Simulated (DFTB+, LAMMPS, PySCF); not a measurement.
## Equilibrium lattice constant a of diamond-structure Si: levels of theory against measurement

Reference value: 5.421 Å (measured, static lattice: zero-point anharmonic expansion removed; as tabulated in Mejia-Rodriguez and Trickey (2018), arXiv:1807.09216).

| level (code) | value (Å) |
|---|---|
| DFTB Si–O set cp2k-nonscc-sid (DFTB+) | 5.392 |
| SNAP Si_Zuo_JPCA2020.snap (LAMMPS) | 5.474 |
| PBE (PySCF) | [?] |
| PBE0 (PySCF) | 5.442 ± 0.02 |
| Hartree–Fock (PySCF) | 5.507 ± 0.02 |
| MP2 (PySCF) | [?] |

Problem. Complete the blanks.

Solution. 
- PBE (PySCF), value (Å): 5.481 ± 0.02
- MP2 (PySCF), value (Å): 5.403 ± 0.02

Errors against the reference: DFTB Si–O set cp2k-nonscc-sid -0.53 %, SNAP Si_Zuo_JPCA2020.snap +0.98 %, PBE +1.11 %, PBE0 +0.39 %, Hartree–Fock +1.59 %, MP2 -0.33 %.

Leaving aside DFTB Si–O set cp2k-nonscc-sid (files made for compounds): Once the reference is moved by up to 0.11 % (a margin picked here for doubts on the reference and the settings) and values within 0.10 % count as equal, the nearest can be MP2 (-0.33 %) or PBE0 (+0.39 %). Farthest off among them: Hartree–Fock (+1.59 %). Within 0.5 %: PBE0, MP2.

A ± on a computed value is a rough bar: the spread of its extrapolation, a floor set from checks against published values, or a statistical error. DFTB Si–O set cp2k-nonscc-sid: this tight-binding set is not self-consistent in the charges.

Machine-learned potentials (SNAP Si_Zuo_JPCA2020.snap) are trained on DFT data: a solid inside that data is no test of them.

Differences are worked out from the printed values.
